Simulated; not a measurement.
# NS+ (triplet): CAM-B3LYP, wB97M-V over a scan of the distance N1–S2, 6-31G

How well do these functionals follow the top wave-function level for NS+ (triplet) over a scan of the distance N1–S2?

The runs use an electronic-structure code, Gaussian basis; 6-31G, all electrons in the functionals.

Plan: CAM-B3LYP, wB97M-V, at 1.272 Å; 1.434 Å; 1.595 Å; 1.774 Å; 1.979 Å; 2.196 Å; 2.550 Å; 2.960 Å; 3.551 Å; 4.395 Å; 5.529 Å.

42 further runs of the same task are left out: 11 for a known fault of the program, 22 that didn't finish, 9 set aside as unsound or not needed. Runs told in other sessions of the task aren't counted.

## 1. What is computed

The geometry derives from a PBE0/def2-TZVP stationary point (not a proven minimum). One bond is set to the value named and the two fragments are kept rigid.

2 atoms, charge 1, spin multiplicity 3.

Atoms are counted from 1 here; the program's logs count them from 0.

Bond lengths: N1–S2 1.595 Å.

Coordinates:

```
N     0.00000    0.00000    0.00000
S     0.00000    0.00000    1.59460
```

No dispersion term is added; wB97M-V holds VV10 nonlocal correlation.

The geometry shown and the zero of energy belong to the point 1.595 Å. The yardstick, FCI, and other wave-function levels (R restricted, U unrestricted, valence and pair active spaces) come from earlier runs.

## 2. CAM-B3LYP, 1.272 Å

in.yaml reads:

```yaml
crystal:
  periodic: [false, false, false]
  atoms:
    - {symbol: N, position_ang: [0.000000, 0.000000, 0.000000]}
    - {symbol: S, position_ang: [0.000000, 0.000000, 1.272000]}
basis:
  gaussian: {orbitals: 6-31G}
total_charge: 1
magnetization: {spin_polarized: true, initial_magnetization: 2}
hamiltonian: {xc: {name: CAM-B3LYP}}
```

Run with:

```
$ dft run in.yaml --threads 1 --pin off --events-out ev --progress --plain --max-ram 2393MiB
```

Standard output:

```text
Functional definition: CAM-B3LYP
  name "CAM-B3LYP"
  cite "Yanai, Tew & Handy, Chem. Phys. Lett. 393, 51 (2004) doi:10.1016/j.cplett.2004.06.011"
  cite "Iikura, Tsuneda, Yanai & Hirao, J. Chem. Phys. 115, 3540 (2001) doi:10.1063/1.1383587"
  cite "Becke, Phys. Rev. A 38, 3098 (1988) doi:10.1103/PhysRevA.38.3098"
  cite "Lee, Yang & Parr, Phys. Rev. B 37, 785 (1988) doi:10.1103/PhysRevB.37.785"
  cite "Vosko, Wilk & Nusair, Can. J. Phys. 58, 1200 (1980) doi:10.1139/p80-159"
  parameter alpha = 0.19
  parameter beta = 0.46
  parameter omega = 0.33/bohr
  parameter ac = 0.81
  # Exact exchange under (alpha + beta erf(omega r))/r, Becke's under what is left of 1/r.
  exchange = (1 - alpha - beta)*b88_x + beta*b88_x_sr(omega) + alpha*exact_x + beta*exact_x_lr(omega)
  correlation = (1 - ac)*vwn5_c + ac*lyp_c
272 factors; integrals over basis functions are off by at most 1.2e-4 eV
93 factors; integrals over basis functions are off by at most 4.1e-6 eV
mean field evaluation 1: about -12291.3008 eV, gradient 5.1e1 eV
mean field evaluation 2: about -12276.3352 eV, gradient 7.0e1 eV
mean field evaluation 4: about -12303.0654 eV, gradient 2.0e0 eV
mean field evaluation 8: about -12303.1731 eV, gradient 9.1e-2 eV
mean field evaluation 16: about -12303.1735 eV, gradient 4.2e-5 eV
mean field -12303.17347316 eV, -452.1332857481 hartree, gradient 4.2e-5 eV, S^2 2.013803; 0 other end points of the search recorded, 0 dependent functions left out
reference -12303.17353938 eV, -452.1332881818 hartree; 12, 10 occupied and 10, 12 virtual orbitals, 272 factors
Total energy: -12303.17353938 eV, -452.1332881818 hartree
```

Wall time 0.66 s (1 thread of Arm Neoverse V1, shared host).

From the report: ⟨S²⟩ of the determinant 2.014 (pure triplet: 2.00).

## 3. CAM-B3LYP, 1.434 Å

in.yaml: that of step 2 with these lines changed.

```diff
@@ -4,3 +4,3 @@
     - {symbol: N, position_ang: [0.000000, 0.000000, 0.000000]}
-    - {symbol: S, position_ang: [0.000000, 0.000000, 1.272000]}
+    - {symbol: S, position_ang: [0.000000, 0.000000, 1.434000]}
 basis:
```

Launched as before.

Standard output, shortened:

```text
Functional definition: CAM-B3LYP
  name "CAM-B3LYP"
  cite "Yanai, Tew & Handy, Chem. Phys. Lett. 393, 51 (2004) doi:10.1016/j.cplett.2004.06.011"
  cite "Iikura, Tsuneda, Yanai & Hirao, J. Chem. Phys. 115, 3540 (2001) doi:10.1063/1.1383587"
  cite "Becke, Phys. Rev. A 38, 3098 (1988) doi:10.1103/PhysRevA.38.3098"
  cite "Lee, Yang & Parr, Phys. Rev. B 37, 785 (1988) doi:10.1103/PhysRevB.37.785"
  cite "Vosko, Wilk & Nusair, Can. J. Phys. 58, 1200 (1980) doi:10.1139/p80-159"
[...]
  # Exact exchange under (alpha + beta erf(omega r))/r, Becke's under what is left of 1/r.
[...]
272 factors; integrals over basis functions are off by at most 1.4e-4 eV
93 factors; integrals over basis functions are off by at most 4.1e-6 eV
[...]
mean field -12306.30458836 eV, -452.2483521093 hartree, gradient 2.3e-5 eV, S^2 2.041127; 2 other end points of the search recorded, 0 dependent functions left out
reference -12306.30465582 eV, -452.2483545885 hartree; 12, 10 occupied and 10, 12 virtual orbitals, 272 factors
Total energy: -12306.30465582 eV, -452.2483545885 hartree
```

Run time: 1 s. Hardware: 1 thread of Arm Neoverse V1, shared host.

From the report: ⟨S²⟩ of the determinant 2.041 (pure triplet: 2.00).

## 4. CAM-B3LYP, 1.595 Å

in.yaml: that of step 3 with these lines changed.

```diff
@@ -4,3 +4,3 @@
     - {symbol: N, position_ang: [0.000000, 0.000000, 0.000000]}
-    - {symbol: S, position_ang: [0.000000, 0.000000, 1.434000]}
+    - {symbol: S, position_ang: [0.000000, 0.000000, 1.594600]}
 basis:
```

Launched as before.

Standard output, shortened:

```text
Functional definition: CAM-B3LYP
  name "CAM-B3LYP"
  cite "Yanai, Tew & Handy, Chem. Phys. Lett. 393, 51 (2004) doi:10.1016/j.cplett.2004.06.011"
  cite "Iikura, Tsuneda, Yanai & Hirao, J. Chem. Phys. 115, 3540 (2001) doi:10.1063/1.1383587"
  cite "Becke, Phys. Rev. A 38, 3098 (1988) doi:10.1103/PhysRevA.38.3098"
  cite "Lee, Yang & Parr, Phys. Rev. B 37, 785 (1988) doi:10.1103/PhysRevB.37.785"
  cite "Vosko, Wilk & Nusair, Can. J. Phys. 58, 1200 (1980) doi:10.1139/p80-159"
[...]
  # Exact exchange under (alpha + beta erf(omega r))/r, Becke's under what is left of 1/r.
[...]
272 factors; integrals over basis functions are off by at most 1.6e-4 eV
93 factors; integrals over basis functions are off by at most 4.2e-6 eV
[...]
mean field -12307.49222579 eV, -452.2919969799 hartree, gradient 1.9e-5 eV, S^2 2.013806; 7 other end points of the search recorded, 0 dependent functions left out
reference -12307.49229382 eV, -452.2919994799 hartree; 12, 10 occupied and 10, 12 virtual orbitals, 272 factors
Total energy: -12307.49229382 eV, -452.2919994799 hartree
```

Run time: 2 s. Hardware: 1 thread of Arm Neoverse V1, shared host.

From the report: ⟨S²⟩ of the determinant 2.014 (pure triplet: 2.00).

## 5. CAM-B3LYP, 1.774 Å

in.yaml: that of step 4 with these lines changed.

```diff
@@ -4,3 +4,3 @@
     - {symbol: N, position_ang: [0.000000, 0.000000, 0.000000]}
-    - {symbol: S, position_ang: [0.000000, 0.000000, 1.594600]}
+    - {symbol: S, position_ang: [0.000000, 0.000000, 1.774000]}
 basis:
```

The command is unchanged.

Standard output, shortened:

```text
Functional definition: CAM-B3LYP
  name "CAM-B3LYP"
  cite "Yanai, Tew & Handy, Chem. Phys. Lett. 393, 51 (2004) doi:10.1016/j.cplett.2004.06.011"
  cite "Iikura, Tsuneda, Yanai & Hirao, J. Chem. Phys. 115, 3540 (2001) doi:10.1063/1.1383587"
  cite "Becke, Phys. Rev. A 38, 3098 (1988) doi:10.1103/PhysRevA.38.3098"
  cite "Lee, Yang & Parr, Phys. Rev. B 37, 785 (1988) doi:10.1103/PhysRevB.37.785"
  cite "Vosko, Wilk & Nusair, Can. J. Phys. 58, 1200 (1980) doi:10.1139/p80-159"
[...]
  # Exact exchange under (alpha + beta erf(omega r))/r, Becke's under what is left of 1/r.
[...]
272 factors; integrals over basis functions are off by at most 1.8e-4 eV
93 factors; integrals over basis functions are off by at most 4.5e-6 eV
[...]
mean field -12307.81581932 eV, -452.3038888230 hartree, gradient 2.3e-5 eV, S^2 2.324599; 8 other end points of the search recorded, 0 dependent functions left out
reference -12307.81588714 eV, -452.3038913152 hartree; 12, 10 occupied and 10, 12 virtual orbitals, 272 factors
Total energy: -12307.81588714 eV, -452.3038913152 hartree
```

Wall time 2.1 s (1 thread of Arm Neoverse V1, shared host).

From the report: ⟨S²⟩ of the determinant 2.325 (pure triplet: 2.00).

From 1.595 Å: -7.5 kcal/mol.

## 6. CAM-B3LYP, 1.979 Å

in.yaml: that of step 5 with these lines changed.

```diff
@@ -4,3 +4,3 @@
     - {symbol: N, position_ang: [0.000000, 0.000000, 0.000000]}
-    - {symbol: S, position_ang: [0.000000, 0.000000, 1.774000]}
+    - {symbol: S, position_ang: [0.000000, 0.000000, 1.979000]}
 basis:
```

Same command.

Standard output, shortened:

```text
Functional definition: CAM-B3LYP
  name "CAM-B3LYP"
  cite "Yanai, Tew & Handy, Chem. Phys. Lett. 393, 51 (2004) doi:10.1016/j.cplett.2004.06.011"
  cite "Iikura, Tsuneda, Yanai & Hirao, J. Chem. Phys. 115, 3540 (2001) doi:10.1063/1.1383587"
  cite "Becke, Phys. Rev. A 38, 3098 (1988) doi:10.1103/PhysRevA.38.3098"
  cite "Lee, Yang & Parr, Phys. Rev. B 37, 785 (1988) doi:10.1103/PhysRevB.37.785"
  cite "Vosko, Wilk & Nusair, Can. J. Phys. 58, 1200 (1980) doi:10.1139/p80-159"
[...]
  # Exact exchange under (alpha + beta erf(omega r))/r, Becke's under what is left of 1/r.
[...]
272 factors; integrals over basis functions are off by at most 1.8e-4 eV
93 factors; integrals over basis functions are off by at most 4.7e-6 eV
[...]
mean field -12307.61827815 eV, -452.2966293188 hartree, gradient 7.0e-6 eV, S^2 2.743084; 8 other end points of the search recorded, 0 dependent functions left out
reference -12307.61834430 eV, -452.2966317497 hartree; 12, 10 occupied and 10, 12 virtual orbitals, 272 factors
Total energy: -12307.61834430 eV, -452.2966317497 hartree
```

It took 2.3 s on 1 thread of Arm Neoverse V1, shared host.

From the report: ⟨S²⟩ of the determinant 2.743 (pure triplet: 2.00). The determinant of CAM-B3LYP (⟨S²⟩ 2.74) is far from a pure spin state, so its energy mixes those of several spin states; that is harmless only where they are near-degenerate.

From 1.595 Å: -2.9 kcal/mol.

## 7. CAM-B3LYP, 2.196 Å

in.yaml: that of step 6 with these lines changed.

```diff
@@ -4,3 +4,3 @@
     - {symbol: N, position_ang: [0.000000, 0.000000, 0.000000]}
-    - {symbol: S, position_ang: [0.000000, 0.000000, 1.979000]}
+    - {symbol: S, position_ang: [0.000000, 0.000000, 2.196000]}
 basis:
```

Same command.

Standard output, shortened:

```text
Functional definition: CAM-B3LYP
  name "CAM-B3LYP"
  cite "Yanai, Tew & Handy, Chem. Phys. Lett. 393, 51 (2004) doi:10.1016/j.cplett.2004.06.011"
  cite "Iikura, Tsuneda, Yanai & Hirao, J. Chem. Phys. 115, 3540 (2001) doi:10.1063/1.1383587"
  cite "Becke, Phys. Rev. A 38, 3098 (1988) doi:10.1103/PhysRevA.38.3098"
  cite "Lee, Yang & Parr, Phys. Rev. B 37, 785 (1988) doi:10.1103/PhysRevB.37.785"
  cite "Vosko, Wilk & Nusair, Can. J. Phys. 58, 1200 (1980) doi:10.1139/p80-159"
[...]
  # Exact exchange under (alpha + beta erf(omega r))/r, Becke's under what is left of 1/r.
[...]
272 factors; integrals over basis functions are off by at most 1.9e-4 eV
93 factors; integrals over basis functions are off by at most 5.1e-6 eV
[...]
mean field -12307.27990983 eV, -452.2841945122 hartree, gradient 2.5e-5 eV, S^2 3.086727; 8 other end points of the search recorded, 0 dependent functions left out
reference -12307.27997595 eV, -452.2841969423 hartree; 12, 10 occupied and 10, 12 virtual orbitals, 272 factors
Total energy: -12307.27997595 eV, -452.2841969423 hartree
```

Run time: 2.8 s. Hardware: 1 thread of Arm Neoverse V1, shared host.

From the report: ⟨S²⟩ of the determinant 3.087 (pure triplet: 2.00). The determinant of CAM-B3LYP (⟨S²⟩ 3.09) is far from a pure spin state, so its energy mixes those of several spin states; that is harmless only where they are near-degenerate.

From 1.595 Å: +4.9 kcal/mol.

## 8. CAM-B3LYP, 2.550 Å

in.yaml: that of step 7 with these lines changed.

```diff
@@ -4,3 +4,3 @@
     - {symbol: N, position_ang: [0.000000, 0.000000, 0.000000]}
-    - {symbol: S, position_ang: [0.000000, 0.000000, 2.196000]}
+    - {symbol: S, position_ang: [0.000000, 0.000000, 2.550000]}
 basis:
```

Launched as before.

Standard output, shortened:

```text
Functional definition: CAM-B3LYP
  name "CAM-B3LYP"
  cite "Yanai, Tew & Handy, Chem. Phys. Lett. 393, 51 (2004) doi:10.1016/j.cplett.2004.06.011"
  cite "Iikura, Tsuneda, Yanai & Hirao, J. Chem. Phys. 115, 3540 (2001) doi:10.1063/1.1383587"
  cite "Becke, Phys. Rev. A 38, 3098 (1988) doi:10.1103/PhysRevA.38.3098"
  cite "Lee, Yang & Parr, Phys. Rev. B 37, 785 (1988) doi:10.1103/PhysRevB.37.785"
  cite "Vosko, Wilk & Nusair, Can. J. Phys. 58, 1200 (1980) doi:10.1139/p80-159"
[...]
  # Exact exchange under (alpha + beta erf(omega r))/r, Becke's under what is left of 1/r.
[...]
272 factors; integrals over basis functions are off by at most 1.9e-4 eV
93 factors; integrals over basis functions are off by at most 5.9e-6 eV
[...]
mean field -12306.84991063 eV, -452.2683923333 hartree, gradient 1.2e-5 eV, S^2 3.518552; 9 other end points of the search recorded, 0 dependent functions left out
reference -12306.84998055 eV, -452.2683949028 hartree; 12, 10 occupied and 10, 12 virtual orbitals, 272 factors
Total energy: -12306.84998055 eV, -452.2683949028 hartree
```

Run time: 3.6 s. Hardware: 1 thread of Arm Neoverse V1, shared host.

From the report: ⟨S²⟩ of the determinant 3.519 (pure triplet: 2.00). The determinant of CAM-B3LYP (⟨S²⟩ 3.52) is far from a pure spin state, so its energy mixes those of several spin states; that is harmless only where they are near-degenerate.

From 1.595 Å: +14.8 kcal/mol.

## 9. CAM-B3LYP, 2.960 Å

in.yaml: that of step 8 with these lines changed.

```diff
@@ -4,3 +4,3 @@
     - {symbol: N, position_ang: [0.000000, 0.000000, 0.000000]}
-    - {symbol: S, position_ang: [0.000000, 0.000000, 2.550000]}
+    - {symbol: S, position_ang: [0.000000, 0.000000, 2.960000]}
 basis:
```

Launched as before.

Standard output, shortened:

```text
Functional definition: CAM-B3LYP
  name "CAM-B3LYP"
  cite "Yanai, Tew & Handy, Chem. Phys. Lett. 393, 51 (2004) doi:10.1016/j.cplett.2004.06.011"
  cite "Iikura, Tsuneda, Yanai & Hirao, J. Chem. Phys. 115, 3540 (2001) doi:10.1063/1.1383587"
  cite "Becke, Phys. Rev. A 38, 3098 (1988) doi:10.1103/PhysRevA.38.3098"
  cite "Lee, Yang & Parr, Phys. Rev. B 37, 785 (1988) doi:10.1103/PhysRevB.37.785"
  cite "Vosko, Wilk & Nusair, Can. J. Phys. 58, 1200 (1980) doi:10.1139/p80-159"
[...]
  # Exact exchange under (alpha + beta erf(omega r))/r, Becke's under what is left of 1/r.
[...]
272 factors; integrals over basis functions are off by at most 2.0e-4 eV
93 factors; integrals over basis functions are off by at most 7.6e-6 eV
[...]
mean field -12306.51126687 eV, -452.2559474044 hartree, gradient 2.5e-6 eV, S^2 3.740167; 10 other end points of the search recorded, 0 dependent functions left out
reference -12306.51134113 eV, -452.2559501337 hartree; 12, 10 occupied and 10, 12 virtual orbitals, 272 factors
Total energy: -12306.51134113 eV, -452.2559501337 hartree
```

Wall time 3.4 s (1 thread of Arm Neoverse V1, shared host).

From the report: ⟨S²⟩ of the determinant 3.740 (pure triplet: 2.00). The determinant of CAM-B3LYP (⟨S²⟩ 3.74) is far from a pure spin state, so its energy mixes those of several spin states; that is harmless only where they are near-degenerate.

From 1.595 Å: +22.6 kcal/mol.

## 10. CAM-B3LYP, 3.551 Å

in.yaml: that of step 9 with these lines changed.

```diff
@@ -4,3 +4,3 @@
     - {symbol: N, position_ang: [0.000000, 0.000000, 0.000000]}
-    - {symbol: S, position_ang: [0.000000, 0.000000, 2.960000]}
+    - {symbol: S, position_ang: [0.000000, 0.000000, 3.551000]}
 basis:
```

The command is unchanged.

Standard output, shortened:

```text
Functional definition: CAM-B3LYP
  name "CAM-B3LYP"
  cite "Yanai, Tew & Handy, Chem. Phys. Lett. 393, 51 (2004) doi:10.1016/j.cplett.2004.06.011"
  cite "Iikura, Tsuneda, Yanai & Hirao, J. Chem. Phys. 115, 3540 (2001) doi:10.1063/1.1383587"
  cite "Becke, Phys. Rev. A 38, 3098 (1988) doi:10.1103/PhysRevA.38.3098"
  cite "Lee, Yang & Parr, Phys. Rev. B 37, 785 (1988) doi:10.1103/PhysRevB.37.785"
  cite "Vosko, Wilk & Nusair, Can. J. Phys. 58, 1200 (1980) doi:10.1139/p80-159"
[...]
  # Exact exchange under (alpha + beta erf(omega r))/r, Becke's under what is left of 1/r.
[...]
272 factors; integrals over basis functions are off by at most 2.5e-4 eV
93 factors; integrals over basis functions are off by at most 1.0e-5 eV
[...]
mean field -12306.22356514 eV, -452.2453745611 hartree, gradient 4.9e-6 eV, S^2 3.862814; 10 other end points of the search recorded, 0 dependent functions left out
reference -12306.22364129 eV, -452.2453773594 hartree; 12, 10 occupied and 10, 12 virtual orbitals, 272 factors
Total energy: -12306.22364129 eV, -452.2453773594 hartree
```

Wall time 3.9 s (1 thread of Arm Neoverse V1, shared host).

From the report: ⟨S²⟩ of the determinant 3.863 (pure triplet: 2.00). The determinant of CAM-B3LYP (⟨S²⟩ 3.86) is far from a pure spin state, so its energy mixes those of several spin states; that is harmless only where they are near-degenerate.

From 1.595 Å: +29.3 kcal/mol.

## 11. CAM-B3LYP, 4.395 Å

in.yaml: that of step 10 with these lines changed.

```diff
@@ -4,3 +4,3 @@
     - {symbol: N, position_ang: [0.000000, 0.000000, 0.000000]}
-    - {symbol: S, position_ang: [0.000000, 0.000000, 3.551000]}
+    - {symbol: S, position_ang: [0.000000, 0.000000, 4.395000]}
 basis:
```

Same command.

Standard output, shortened:

```text
Functional definition: CAM-B3LYP
  name "CAM-B3LYP"
  cite "Yanai, Tew & Handy, Chem. Phys. Lett. 393, 51 (2004) doi:10.1016/j.cplett.2004.06.011"
  cite "Iikura, Tsuneda, Yanai & Hirao, J. Chem. Phys. 115, 3540 (2001) doi:10.1063/1.1383587"
  cite "Becke, Phys. Rev. A 38, 3098 (1988) doi:10.1103/PhysRevA.38.3098"
  cite "Lee, Yang & Parr, Phys. Rev. B 37, 785 (1988) doi:10.1103/PhysRevB.37.785"
  cite "Vosko, Wilk & Nusair, Can. J. Phys. 58, 1200 (1980) doi:10.1139/p80-159"
[...]
  # Exact exchange under (alpha + beta erf(omega r))/r, Becke's under what is left of 1/r.
[...]
272 factors; integrals over basis functions are off by at most 3.1e-4 eV
93 factors; integrals over basis functions are off by at most 1.2e-5 eV
[...]
mean field -12306.06462910 eV, -452.2395337694 hartree, gradient 6.5e-6 eV, S^2 3.917795; 16 other end points of the search recorded, 0 dependent functions left out
reference -12306.06471215 eV, -452.2395368214 hartree; 12, 10 occupied and 10, 12 virtual orbitals, 272 factors
Total energy: -12306.06471215 eV, -452.2395368214 hartree
```

Run time: 7 s. Hardware: 1 thread of Arm Neoverse V1, shared host.

From the report: ⟨S²⟩ of the determinant 3.918 (pure triplet: 2.00). The determinant of CAM-B3LYP (⟨S²⟩ 3.92) is far from a pure spin state, so its energy mixes those of several spin states; that is harmless only where they are near-degenerate.

From 1.595 Å: +32.9 kcal/mol.

## 12. CAM-B3LYP, 5.529 Å

in.yaml: that of step 11 with these lines changed.

```diff
@@ -4,3 +4,3 @@
     - {symbol: N, position_ang: [0.000000, 0.000000, 0.000000]}
-    - {symbol: S, position_ang: [0.000000, 0.000000, 4.395000]}
+    - {symbol: S, position_ang: [0.000000, 0.000000, 5.529000]}
 basis:
```

Launched as before.

Standard output, shortened:

```text
Functional definition: CAM-B3LYP
  name "CAM-B3LYP"
  cite "Yanai, Tew & Handy, Chem. Phys. Lett. 393, 51 (2004) doi:10.1016/j.cplett.2004.06.011"
  cite "Iikura, Tsuneda, Yanai & Hirao, J. Chem. Phys. 115, 3540 (2001) doi:10.1063/1.1383587"
  cite "Becke, Phys. Rev. A 38, 3098 (1988) doi:10.1103/PhysRevA.38.3098"
  cite "Lee, Yang & Parr, Phys. Rev. B 37, 785 (1988) doi:10.1103/PhysRevB.37.785"
  cite "Vosko, Wilk & Nusair, Can. J. Phys. 58, 1200 (1980) doi:10.1139/p80-159"
[...]
  # Exact exchange under (alpha + beta erf(omega r))/r, Becke's under what is left of 1/r.
[...]
272 factors; integrals over basis functions are off by at most 2.1e-4 eV
93 factors; integrals over basis functions are off by at most 1.2e-5 eV
[...]
mean field -12306.02664104 eV, -452.2381377336 hartree, gradient 4.3e-6 eV, S^2 3.925667; 15 other end points of the search recorded, 0 dependent functions left out
reference -12306.02673227 eV, -452.2381410862 hartree; 12, 10 occupied and 10, 12 virtual orbitals, 272 factors
Total energy: -12306.02673227 eV, -452.2381410862 hartree
```

Wall time 8 s (1 thread of Arm Neoverse V1, shared host).

From the report: ⟨S²⟩ of the determinant 3.926 (pure triplet: 2.00). The determinant of CAM-B3LYP (⟨S²⟩ 3.93) is far from a pure spin state, so its energy mixes those of several spin states; that is harmless only where they are near-degenerate.

From 1.595 Å: +33.8 kcal/mol.

## 13. wB97M-V, 1.272 Å

in.yaml reads:

```yaml
crystal:
  periodic: [false, false, false]
  atoms:
    - {symbol: N, position_ang: [0.000000, 0.000000, 0.000000]}
    - {symbol: S, position_ang: [0.000000, 0.000000, 1.272000]}
basis:
  gaussian: {orbitals: 6-31G}
total_charge: 1
magnetization: {spin_polarized: true, initial_magnetization: 2}
hamiltonian: {xc: {name: wB97M-V}}
output: {orbitals: {seedname: orbitals}}
```

The command is unchanged.

Standard output, shortened:

```text
Functional definition: wB97M-V
  name "wB97M-V"
  cite "Mardirossian & Head-Gordon, J. Chem. Phys. 144, 214110 (2016) doi:10.1063/1.4952647"
  cite "Becke, J. Chem. Phys. 107, 8554 (1997) doi:10.1063/1.475007"
  cite "Vydrov & Van Voorhis, J. Chem. Phys. 133, 244103 (2010) doi:10.1063/1.3521275"
  # Of w^i u^j: cxij and so on, Table III.
[...]
  gx(w, u) = 1 - cx + cx01*u + cx10*w
  gss(w, u) = css00 + css04*u^4 + css10*w + css20*w^2 + css43*w^4*u^3
  gos(w, u) = cos00 + cos10*w + (cos20 + cos21*u)*w^2 + (cos60 + cos61*u)*w^6
[...]
      + integral(e_c_pw_mod_opposite_spin*gos(b97_w_opposite, b97_u_opposite)) + vv10(b, c)
272 factors; integrals over basis functions are off by at most 1.2e-4 eV
86 factors; integrals over basis functions are off by at most 2.0e-6 eV
[...]
mean field -12302.68404238 eV, -452.1152994987 hartree, gradient 1.1e-5 eV, S^2 2.013640; 0 other end points of the search recorded, 0 dependent functions left out
reference -12302.68406379 eV, -452.1153002856 hartree; 12, 10 occupied and 10, 12 virtual orbitals, 272 factors
Total energy: -12302.68406379 eV, -452.1153002856 hartree
```

Wall time 2.3 s (1 thread of Arm Neoverse V1, shared host).

From the report: ⟨S²⟩ of the determinant 2.014 (pure triplet: 2.00).

[end of part 1 of 2]
